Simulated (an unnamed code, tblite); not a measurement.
# Band gap of zinc-blende CuCl: levels of theory against measurement

Reference value: 3.39 eV (measured, 2 K, zero-point motion not removed; as tabulated in arXiv:1206.3780).

Question: What do IPEA1-xTB, LDA, BLYP, PBE, PBEsol, PBE-D3(BJ), dielectric-dependent PBE hybrid, HSE06, Hartree–Fock give, and how far is each from the reference?

Answer: 
```json
[
 {"level (code)": "IPEA1-xTB (tblite)", "value (eV)": "3.89", "cell (Å³/atom)": "22.09", "difference (eV)": "+0.50"},
 {"level (code)": "LDA (unnamed code)", "value (eV)": "0.39 (direct)", "cell (Å³/atom)": "19.84", "difference (eV)": "-3.00"},
 {"level (code)": "BLYP (unnamed code)", "value (eV)": "0.63 (direct)", "cell (Å³/atom)": "19.84", "difference (eV)": "-2.76"},
 {"level (code)": "PBE (unnamed code)", "value (eV)": "0.54 (direct)", "cell (Å³/atom)": "19.84", "difference (eV)": "-2.85"},
 {"level (code)": "PBEsol (unnamed code)", "value (eV)": "0.42 (direct)", "cell (Å³/atom)": "19.84", "difference (eV)": "-2.97"},
 {"level (code)": "PBE-D3(BJ) (unnamed code)", "value (eV)": "0.62", "cell (Å³/atom)": "18.99", "difference (eV)": "-2.77"},
 {"level (code)": "dielectric-dependent PBE hybrid (unnamed code)", "value (eV)": "2.46 (direct)", "cell (Å³/atom)": "19.84", "difference (eV)": "-0.93"},
 {"level (code)": "HSE06 (unnamed code)", "value (eV)": "2.37 (direct)", "cell (Å³/atom)": "19.84", "difference (eV)": "-1.02"},
 {"level (code)": "Hartree–Fock (unnamed code)", "value (eV)": "11.06 (direct)", "cell (Å³/atom)": "19.84", "difference (eV)": "+7.67"}
]
```

Leaving aside IPEA1-xTB (doubt noted below): Of the ranked levels dielectric-dependent PBE hybrid (-0.93 eV) comes nearest. Farthest off among them: Hartree–Fock (+7.67 eV). No ranked level lands within 0.5 eV.

Density-functional gaps are differences of (generalised) Kohn–Sham levels of a static lattice; semilocal ones lie below quasiparticle gaps as a rule. Measured gaps hold zero-point and thermal shifts unless a correction is named.  The dielectric-dependent PBE hybrid took an exact-exchange fraction of 0.190 (1/ε∞ as computed). IPEA1-xTB, PBE-D3(BJ): the gap is read on the k mesh or supercell of the run alone and can be too large. IPEA1-xTB: this parameter set was refitted to ionisation energies, not structures. Values are at the measured cell; IPEA1-xTB at the level's own equilibrium cell; PBE-D3(BJ) at the level's own equilibrium cell. Cutoffs and k meshes differ between the levels. The unnamed code's density-functional and Hartree–Fock values are scalar-relativistic unless marked +SOC, with PAW data made under PBE.

Differences are worked out from the printed values.

The unnamed code is a first-principles code.
